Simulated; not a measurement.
# AlH3 (triplet): one geometry, many settings at distance Al1–H2 = 1.243 Å

Aim: run AlH3 (triplet) at one geometry under a spread of methods and options, and see what each costs and gives.

Method: the settings change from run to run; program: unnamed code, Gaussian basis.

16 further runs of the same task are left out: 12 that didn't finish, 4 set aside as unsound or not needed.

### Step 1. What is computed

The geometry derives from a PBE0/def2-TZVP stationary point (not a proven minimum). One bond is set to the value named and the two fragments are kept rigid.

4 atoms, charge 0, spin multiplicity 3.

Atoms are counted from 1 here; the program's logs count them from 0.

Bond lengths: Al1–H2 1.243 Å, H3–H4 0.841 Å.

### Step 2. CISDT/def2-mTZVP

The input, in.yaml:

```yaml
crystal:
  periodic: [false, false, false]
  atoms:
    - {symbol: Al, position_ang: [0.000000, 0.063816, -0.100455]}
    - {symbol: H, position_ang: [0.000000, -1.067562, -0.615267]}
    - {symbol: H, position_ang: [0.420650, -0.320370, 1.652169]}
    - {symbol: H, position_ang: [-0.420650, -0.320370, 1.652169]}
basis:
  gaussian: {orbitals: def2-mTZVP}
magnetization: {spin_polarized: false, initial_magnetization: 2}
correlation: {active_space: {ras: {orbitals: [2, 2, 22], electrons: 6, max_holes: 3, max_particles: 3}, fixed_orbitals: true}}
output: {forces: true}
```

The run is started by

```
$ dft run in.yaml --threads 1 --pin off --events-out ev --progress --plain --max-ram 2393MiB
```

The program printed:

```text
Functional definition: HF
  name "HF"
  cite "Fock, Z. Phys. 61, 126 (1930) doi:10.1007/BF01340294"
  parent pbe
  exchange = exact_x
  correlation = 0
303 factors; integrals over basis functions are off by at most 1.1e-3 eV
mean field evaluation 1: about -6624.6166 eV, gradient 9.5e0 eV
mean field evaluation 2: about -6624.6182 eV, gradient 9.5e0 eV
mean field evaluation 4: about -6625.5224 eV, gradient 6.1e-1 eV
mean field evaluation 8: about -6625.5298 eV, gradient 4.2e-3 eV
mean field -6625.52982014 eV, -243.4837299447 hartree, gradient 7.2e-6 eV, S^2 2.000000; 0 other end points of the search recorded, 0 dependent functions left out
reference -6625.52982014 eV, -243.4837299447 hartree; 9, 7 occupied and 22, 24 virtual orbitals, 303 factors
state -6627.31342715 eV, -243.5492762932 hartree
the calculation of the forces begins
Total energy: -6627.31342715 eV, -243.5492762932 hartree
Atom 0 at     0.000000     0.063816    -0.100455 Å, force     0.000000     8.928662     3.642617 eV/Å
Atom 1 at     0.000000    -1.067562    -0.615267 Å, force    -0.000000    -8.832145    -3.985983 eV/Å
Atom 2 at     0.420650    -0.320370     1.652169 Å, force    -0.514943    -0.048258     0.171683 eV/Å
Atom 3 at    -0.420650    -0.320370     1.652169 Å, force     0.514943    -0.048258     0.171683 eV/Å
Dipole moment:     0.000000     0.015530     0.185350 e Å
```

It took 1.4 s on 1 thread of Arm Neoverse V1, shared host.

From the report: 130,780 determinants.

### Step 3. CCSD on ROHF/6-31++G**

Changes to in.yaml since step 2:

```diff
@@ -8,5 +8,4 @@
 basis:
-  gaussian: {orbitals: def2-mTZVP}
+  gaussian: {orbitals: "6-31++G**"}
 magnetization: {spin_polarized: false, initial_magnetization: 2}
-correlation: {active_space: {ras: {orbitals: [2, 2, 22], electrons: 6, max_holes: 3, max_particles: 3}, fixed_orbitals: true}}
-output: {forces: true}
+correlation: {method: ccsd, electrons: outside_noble_gas}
```

Same command.

The program printed (excerpt; [...] marks lines left out):

```text
Functional definition: HF
  name "HF"
  cite "Fock, Z. Phys. 61, 126 (1930) doi:10.1007/BF01340294"
  parent pbe
[...]
351 factors; integrals over basis functions are off by at most 1.3e-3 eV
[...]
mean field -6625.33388149 eV, -243.4765293323 hartree, gradient 3.5e-6 eV, S^2 2.000000; 1 other end points of the search recorded, 0 dependent functions left out
determinant -6625.33388149 eV, -243.4765293323 hartree, with singles and doubles -6627.73276206 eV, -243.5646865672 hartree
determinant -6622.41362359 eV, -243.3692118338 hartree, with singles and doubles -6624.79002424 eV, -243.4565429467 hartree
5 core orbitals not correlated: weight in the atoms' cores, before any rotation towards them, 1.000 or more for the frozen orbitals, at most 0.000 for the correlated occupied ones
reference -6625.33388149 eV, -243.4765293323 hartree; 4, 2 occupied and 32, 34 virtual orbitals, 351 factors
second order -1.84684375 eV of doubles, -0.01395484 eV of singles
cycle   1  -2.37363860 eV  change   -1.6e-1 eV  update   1.5e-2
[...]
cycle   8  -2.38195050 eV  change    1.5e-6 eV  update   6.9e-6
Total energy: -6627.71583199 eV, -243.5640643986 hartree
```

It took 0.63 s on 1 thread of Arm Neoverse V1, shared host.

From the report: correlation -2.3820 eV; T1 0.015; largest double amplitude 0.04.

### Step 4. MRCISD+Q(2,8)/cc-pVDZ

Changes to in.yaml since step 3:

```diff
@@ -8,4 +8,5 @@
 basis:
-  gaussian: {orbitals: "6-31++G**"}
+  gaussian: {orbitals: cc-pVDZ}
 magnetization: {spin_polarized: false, initial_magnetization: 2}
-correlation: {method: ccsd, electrons: outside_noble_gas}
+correlation: {method: fic_mrcisd_q, electrons: outside_noble_gas, active_space: {window: {electrons: 2, orbitals: 8}, states: [{multiplicity: 3, weights: [0.5, 0.5, 1, 1]}], root: 0}}
+scf: {lower_state_search: off}
```

Same command.

The program printed (excerpt; [...] marks lines left out):

```text
Functional definition: HF
  name "HF"
  cite "Fock, Z. Phys. 61, 126 (1930) doi:10.1007/BF01340294"
  parent pbe
[...]
614 factors; integrals over basis functions are off by at most 2.0e-7 eV
[...]
mean field -6625.71742005 eV, -243.4906241142 hartree, gradient 2.5e-6 eV, S^2 2.000000; 0 other end points of the search recorded, 0 dependent functions left out
reference -6625.71742005 eV, -243.4906241142 hartree; 9, 7 occupied and 24, 26 virtual orbitals, 614 factors
state -6625.80828675 eV, -243.4939634038 hartree
state -6622.62648338 eV, -243.3770342869 hartree
state -6621.24887144 eV, -243.3264079817 hartree
state -6620.53788994 eV, -243.3002798937 hartree
contracted CI cycle   1: correlation 0.00000000 eV, 0.0000000000 hartree, residual 1.17e1 eV
contracted CI cycle   2: correlation -2.30850835 eV, -0.0848361173 hartree, residual 1.67e0 eV
[...]
contracted CI cycle   3: correlation -2.44086373 eV, -0.0897000875 hartree, residual 5.31e-1 eV
contracted CI cycle   4: correlation -2.44979676 eV, -0.0900283703 hartree, residual 2.01e-1 eV
contracted CI cycle   5: correlation -2.45112773 eV, -0.0900772825 hartree, residual 8.91e-2 eV
contracted CI cycle   6: correlation -2.45136015 eV, -0.0900858240 hartree, residual 3.57e-2 eV
contracted CI cycle   7: correlation -2.45139174 eV, -0.0900869848 hartree, residual 1.36e-2 eV
contracted CI cycle   8: correlation -2.45139712 eV, -0.0900871826 hartree, residual 6.33e-3 eV
contracted CI cycle   9: correlation -2.45139811 eV, -0.0900872188 hartree, residual 2.27e-3 eV
contracted CI cycle  10: correlation -2.45139823 eV, -0.0900872233 hartree, residual 7.91e-4 eV
state -6620.53788994 eV, -243.3002798937 hartree; corrected -6623.17062154 eV, -243.3970309955 hartree
Total energy: -6628.29784470 eV, -243.5854529712 hartree
Checks for a lower state left out: stability, starts, cluster_reference, orbital_swaps, neighbouring_geometries, increment
```

Run time: 3.5 s. Hardware: 1 thread of Arm Neoverse V1, shared host.

From the report: 30 determinants; active occupations (of the averaged states) 0.94, 0.33, 0.29, 0.22, 0.21, 0.00, 0.00, 0.00.

### Step 5. CCSDT(Q)/B on UHF/cc-pVDZ

The input, in.yaml:

```yaml
crystal:
  periodic: [false, false, false]
  atoms:
    - {symbol: Al, position_ang: [0.000000, 0.063816, -0.100455]}
    - {symbol: H, position_ang: [0.000000, -1.067562, -0.615267]}
    - {symbol: H, position_ang: [0.420650, -0.320370, 1.652169]}
    - {symbol: H, position_ang: [-0.420650, -0.320370, 1.652169]}
basis:
  gaussian: {orbitals: cc-pVDZ}
magnetization: {spin_polarized: true, initial_magnetization: 2}
correlation: {method: ccsdt_q_b, electrons: valence}
```

Same command.

The program printed (excerpt; [...] marks lines left out):

```text
Functional definition: HF
  name "HF"
  cite "Fock, Z. Phys. 61, 126 (1930) doi:10.1007/BF01340294"
  parent pbe
[...]
614 factors; integrals over basis functions are off by at most 2.0e-7 eV
[...]
mean field -6625.74133819 eV, -243.4915030897 hartree, gradient 8.7e-7 eV, S^2 2.002916; 1 other end points of the search recorded, 0 dependent functions left out
determinant -6625.74133819 eV, -243.4915030897 hartree, with singles and doubles -6628.22703284 eV, -243.5828506831 hartree
determinant -6622.68632036 eV, -243.3792332553 hartree, with singles and doubles -6625.14616345 eV, -243.4696308216 hartree
5 core orbitals not correlated: weight in the atoms' cores, before any rotation towards them, 1.000 or more for the frozen orbitals, at most 0.000 for the correlated occupied ones
reference -6625.74133819 eV, -243.4915030897 hartree; 4, 2 occupied and 24, 26 virtual orbitals, 614 factors
second order -1.89470129 eV of doubles, -0.00000000 eV of singles
cycle   1  -2.31692804 eV  change   -4.2e-1 eV  update   5.2e-2
[...]
cycle  14  -2.53679625 eV  change    3.8e-7 eV  update   1.9e-7
perturbative correction -0.00064706 eV, -0.0000237792 hartree
Total energy: -6628.27878151 eV, -243.5847524117 hartree
```

Run time: 3.2 s. Hardware: 1 thread of Arm Neoverse V1, shared host.

From the report: ⟨S²⟩ of the determinant 2.003 (pure triplet: 2.00); correlation -2.5374 eV; T1 0.014; largest double amplitude 0.04.

### Step 6. NEVPT4(SD)(4,4)/STO-3G

Changes to in.yaml since step 5:

```diff
@@ -8,4 +8,4 @@
 basis:
-  gaussian: {orbitals: cc-pVDZ}
-magnetization: {spin_polarized: true, initial_magnetization: 2}
-correlation: {method: ccsdt_q_b, electrons: valence}
+  gaussian: {orbitals: STO-3G}
+magnetization: {spin_polarized: false, initial_magnetization: 2}
+correlation: {method: fic_nevpt4_sd, electrons: outside_noble_gas, active_space: {window: {electrons: 4, orbitals: 4}}}
```

Same command.

The program printed (excerpt; [...] marks lines left out):

```text
Functional definition: HF
  name "HF"
  cite "Fock, Z. Phys. 61, 126 (1930) doi:10.1007/BF01340294"
  parent pbe
[...]
130 factors; integrals over basis functions are off by at most 5.5e-5 eV
[...]
mean field -6543.27690648 eV, -240.4609911206 hartree, gradient 1.1e-6 eV, S^2 2.000000; 0 other end points of the search recorded, 0 dependent functions left out
reference -6543.27690648 eV, -240.4609911206 hartree; 9, 7 occupied and 3, 5 virtual orbitals, 130 factors
state -6543.84652797 eV, -240.4819243245 hartree
state -6543.84652797 eV, -240.4819243245 hartree; corrected -6544.36095631 eV, -240.5008292171 hartree
state -6543.60229260 eV, -240.4729488403 hartree
state -6543.60229260 eV, -240.4729488403 hartree; corrected -6544.34207608 eV, -240.5001353814 hartree
state -6543.84652797 eV, -240.4819243245 hartree; corrected -6544.36095631 eV, -240.5008292171 hartree
Total energy: -6544.36095631 eV, -240.5008292171 hartree
```

Wall time 0.48 s (1 thread of Arm Neoverse V1, shared host).

From the report: 16 determinants; active occupations 1.97, 1.00, 1.00, 0.03.

### Step 7. BCCD on UHF/STO-3G

Changes to in.yaml since step 6:

```diff
@@ -9,3 +9,4 @@
   gaussian: {orbitals: STO-3G}
-magnetization: {spin_polarized: false, initial_magnetization: 2}
-correlation: {method: fic_nevpt4_sd, electrons: outside_noble_gas, active_space: {window: {electrons: 4, orbitals: 4}}}
+magnetization: {spin_polarized: true, initial_magnetization: 2}
+correlation: {method: bccd, electrons: all}
+output: {forces: true}
```

The command is unchanged.

The program printed (excerpt; [...] marks lines left out):

```text
Functional definition: HF
  name "HF"
  cite "Fock, Z. Phys. 61, 126 (1930) doi:10.1007/BF01340294"
  parent pbe
[...]
130 factors; integrals over basis functions are off by at most 5.5e-5 eV
[...]
mean field -6543.27947005 eV, -240.4610853303 hartree, gradient 7.2e-6 eV, S^2 2.000196; 0 other end points of the search recorded, 0 dependent functions left out
reference -6543.27947005 eV, -240.4610853303 hartree; 9, 7 occupied and 3, 5 virtual orbitals, 130 factors
second order -0.85866638 eV of doubles, -0.00000000 eV of singles
cycle   1  -1.10389547 eV  change   -2.5e-1 eV  update   4.2e-2
[...]
cycle  10  -1.26061908 eV  change   -1.7e-6 eV  update   1.5e-6
[...]
Total energy: -6544.54008914 eV, -240.5074122272 hartree
Atom 0 at     0.000000     0.063816    -0.100455 Å, force    -0.000000     9.163459     3.846518 eV/Å
Atom 1 at     0.000000    -1.067562    -0.615267 Å, force     0.000000    -8.986946    -3.800155 eV/Å
Atom 2 at     0.420650    -0.320370     1.652169 Å, force    -0.145209    -0.088256    -0.023181 eV/Å
Atom 3 at    -0.420650    -0.320370     1.652169 Å, force     0.145209    -0.088256    -0.023181 eV/Å
Dipole moment:    -0.000000     0.238052     0.185032 e Å
```

It took 0.3 s on 1 thread of Arm Neoverse V1, shared host.

From the report: ⟨S²⟩ of the determinant 2.000 (pure triplet: 2.00); correlation -1.2606 eV; largest double amplitude 0.07.

### Step 8. CCSD(T) on ROHF/def2-SVP

Changes to in.yaml since step 7:

```diff
@@ -8,5 +8,6 @@
 basis:
-  gaussian: {orbitals: STO-3G}
-magnetization: {spin_polarized: true, initial_magnetization: 2}
-correlation: {method: bccd, electrons: all}
+  gaussian: {orbitals: def2-SVP}
+magnetization: {spin_polarized: false, initial_magnetization: 2}
+correlation: {method: ccsd_t, electrons: valence}
+scf: {lower_state_search: off}
 output: {forces: true}
```

Same command.

The program printed (excerpt; [...] marks lines left out):

```text
Functional definition: HF
  name "HF"
  cite "Fock, Z. Phys. 61, 126 (1930) doi:10.1007/BF01340294"
  parent pbe
[...]
315 factors; integrals over basis functions are off by at most 1.1e-3 eV
[...]
mean field -6623.55295058 eV, -243.4110813283 hartree, gradient 3.3e-6 eV, S^2 2.000000; 0 other end points of the search recorded, 0 dependent functions left out
5 core orbitals not correlated: weight in the atoms' cores, before any rotation towards them, 1.000 or more for the frozen orbitals, at most 0.000 for the correlated occupied ones
reference -6623.55295058 eV, -243.4110813283 hartree; 4, 2 occupied and 24, 26 virtual orbitals, 315 factors
second order -1.87875404 eV of doubles, -0.01427433 eV of singles
cycle   1  -2.29869904 eV  change   -4.1e-1 eV  update   4.8e-2
[...]
cycle  11  -2.45776215 eV  change   -5.7e-7 eV  update   6.2e-7
perturbative correction -0.03613125 eV, -0.0013277990 hartree
[...]
Total energy: -6626.04684398 eV, -243.5027302205 hartree
Atom 0 at     0.000000     0.063816    -0.100455 Å, force     0.000000     8.670248     3.858840 eV/Å
Atom 1 at     0.000000    -1.067562    -0.615267 Å, force     0.000000    -8.660605    -3.960391 eV/Å
Atom 2 at     0.420650    -0.320370     1.652169 Å, force    -0.218543    -0.004821     0.050776 eV/Å
Atom 3 at    -0.420650    -0.320370     1.652169 Å, force     0.218543    -0.004821     0.050776 eV/Å
Dipole moment:    -0.000000     0.018590     0.190235 e Å
Checks for a lower state left out: starts, cluster_reference, orbital_swaps, neighbouring_geometries, increment
```

It took 0.75 s on 1 thread of Arm Neoverse V1, shared host.

From the report: correlation -2.4939 eV; T1 0.015; largest double amplitude 0.04.

### Step 9. CCSD(T)/6-31++G**

Changes to in.yaml since step 8:

```diff
@@ -8,6 +8,5 @@
 basis:
-  gaussian: {orbitals: def2-SVP}
+  gaussian: {orbitals: "6-31++G**"}
 magnetization: {spin_polarized: false, initial_magnetization: 2}
-correlation: {method: ccsd_t, electrons: valence}
-scf: {lower_state_search: off}
-output: {forces: true}
+hamiltonian: {xc: {name: r2SCAN}}
+correlation: {method: ccsd_t, electrons: all}
```

Same command.

The program printed (excerpt; [...] marks lines left out):

```text
Functional definition: r2SCAN
  name "r2SCAN"
  cite "Furness, Kaplan, Ning, Perdew & Sun, J. Phys. Chem. Lett. 11, 8208 (2020) doi:10.1021/acs.jpclett.0c02405"
  cite "Furness, Kaplan, Ning, Perdew & Sun, J. Phys. Chem. Lett. 11, 9248 (2020) doi:10.1021/acs.jpclett.0c03077"
  parent r2scan
[...]
351 factors; integrals over basis functions are off by at most 1.3e-3 eV
[...]
mean field -6639.73138405 eV, -244.0056277923 hartree, gradient 4.5e-6 eV, S^2 2.000000; 0 other end points of the search recorded, 0 dependent functions left out
reference -6625.17775335 eV, -243.4707917287 hartree; 9, 7 occupied and 32, 34 virtual orbitals, 351 factors
second order -2.21600539 eV of doubles, -0.12783060 eV of singles
cycle   1  -2.67636627 eV  change   -3.3e-1 eV  update   4.2e-2
[...]
cycle   8  -2.80467308 eV  change   -3.9e-7 eV  update   1.8e-5
perturbative correction -0.04529107 eV, -0.0016644160 hartree
Total energy: -6628.02771749 eV, -243.5755259794 hartree
```

It took 3.2 s on 1 thread of Arm Neoverse V1, shared host.

From the report: correlation -2.8500 eV; T1 0.013; largest double amplitude 0.04. The orbitals are Kohn-Sham ones, so correlation energy and T1 don't compare with those on Hartree-Fock orbitals.

### Step 10. CCSD(T)/aug-cc-pVDZ

The input, in.yaml:

```yaml
crystal:
  periodic: [false, false, false]
  atoms:
    - {symbol: Al, position_ang: [0.000000, 0.063816, -0.100455]}
    - {symbol: H, position_ang: [0.000000, -1.067562, -0.615267]}
    - {symbol: H, position_ang: [0.420650, -0.320370, 1.652169]}
    - {symbol: H, position_ang: [-0.420650, -0.320370, 1.652169]}
basis:
  gaussian: {orbitals: aug-cc-pVDZ, point_charges: [{charge: -0.50, position_ang: [4.386, -0.256, 0.915]}]}
magnetization: {spin_polarized: true, initial_magnetization: 2}
hamiltonian: {xc: {name: PBE}}
correlation: {method: ccsd_t, electrons: valence, diis_vectors: 1}
output: {forces: true}
```

Launched as before.

The program printed (excerpt; [...] marks lines left out):

```text
Functional definition: PBE
  name "PBE"
  cite "Perdew, Burke & Ernzerhof, Phys. Rev. Lett. 77, 3865 (1996) doi:10.1103/PhysRevLett.77.3865"
  parent pbe
[...]
524 factors; integrals over basis functions are off by at most 5.1e-4 eV
[...]
mean field -6636.80986743 eV, -243.8982640368 hartree, gradient 9.0e-6 eV, S^2 2.001334; 0 other end points of the search recorded, 0 dependent functions left out
5 core orbitals not correlated: weight in the atoms' cores, before any rotation towards them, 1.000 or more for the frozen orbitals, at most 0.000 for the correlated occupied ones
reference -6625.49702595 eV, -243.4825247804 hartree; 4, 2 occupied and 45, 47 virtual orbitals, 524 factors
second order -2.08960855 eV of doubles, -0.13968905 eV of singles
cycle   1  -2.64403218 eV  change   -4.2e-1 eV  update   4.7e-2
[...]
cycle  11  -2.78985590 eV  change    1.5e-6 eV  update   4.5e-6
perturbative correction -0.05109865 eV, -0.0018778408 hartree
[...]
Total energy: -6628.33798050 eV, -243.5869279347 hartree
Atom 0 at     0.000000     0.063816    -0.100455 Å, force    -0.002829     8.685349     3.750838 eV/Å
Atom 1 at     0.000000    -1.067562    -0.615267 Å, force    -0.013518    -8.657934    -3.976375 eV/Å
Atom 2 at     0.420650    -0.320370     1.652169 Å, force    -0.054911     0.024596     0.103249 eV/Å
Atom 3 at    -0.420650    -0.320370     1.652169 Å, force     0.089450    -0.046938     0.110424 eV/Å
Dipole moment:     0.220644    -0.005414     0.155953 e Å
```

It took 4.8 s on 1 thread of Arm Neoverse V1, shared host.

From the report: ⟨S²⟩ of the determinant 2.001 (pure triplet: 2.00); correlation -2.8410 eV; T1 0.027; largest double amplitude 0.03. The orbitals are Kohn-Sham ones, so correlation energy and T1 don't compare with those on Hartree-Fock orbitals.

### Step 11. The runs in one table

Where basis and cores are those of an earlier FCI/cc-pVDZ run (-6628.2786 eV), and the state is the same kind, the miss against it is given.

```
                                                       level         correlated  functions  energy (eV)  from FCI (meV)    time
                                            CISDT/def2-mTZVP  outside noble gas         31   -6627.3134                   1.4 s
                                      CCSD on ROHF/6-31++G**  outside noble gas         41   -6627.7158                  0.63 s
           MRCISD+Q(2,8)/cc-pVDZ (lowest root of an average)  outside noble gas         33   -6628.2978                   3.5 s
                                   CCSDT(Q)/B on UHF/cc-pVDZ            valence         33   -6628.2788            -0.2   3.2 s
                                      NEVPT4(SD)(4,4)/STO-3G  outside noble gas         12   -6544.3610                  0.48 s
                                          BCCD on UHF/STO-3G                all         12   -6544.5401                   0.3 s
                                    CCSD(T) on ROHF/def2-SVP            valence         33   -6626.0468                  0.75 s
                      CCSD(T)/6-31++G** (on r2SCAN orbitals)                all         41   -6628.0277                   3.2 s
CCSD(T)/aug-cc-pVDZ (beside a point charge, on PBE orbitals)            valence         54   -6628.3380                   4.8 s
```

### Step 12. Outcome

| quantity | value |
| --- | --- |
| runs | 9 |
| quickest | BCCD on UHF/STO-3G, 0.3 s |
| slowest | CCSD(T)/aug-cc-pVDZ (beside a point charge, on PBE orbitals), 4.8 s |

In words: Total energies in different bases, with other cores or another treatment of relativity can't be set against each other. CCSD(T)/aug-cc-pVDZ (beside a point charge, on PBE orbitals) took 16 times as long as BCCD on UHF/STO-3G; the jobs differ in more than the method.
